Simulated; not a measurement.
With LDA (plane waves, PAW), Pd in the fcc (Cu type) structure (Fm-3m) relaxes to a = 3.839 Å. Pd has 12 nearest neighbours from 2.71 Å (cuboctahedral).

Electronic character: metallic (no gap).

Measured, for comparison: a (Å) 3.876 [static lattice; 0 K; as given in Daniel Mejia-Rodriguez, S. B. Trickey, Physical review. B. (2018), arXiv:1807.09216] against 3.839. The calculation is for a static lattice.

Symmetry was held in the LDA relaxation. The run is not spin-polarised. Scalar-relativistic: spin–orbit coupling is off unless named, which matters more the heavier the elements.

Potentials: the later of the program's two PAW sets.
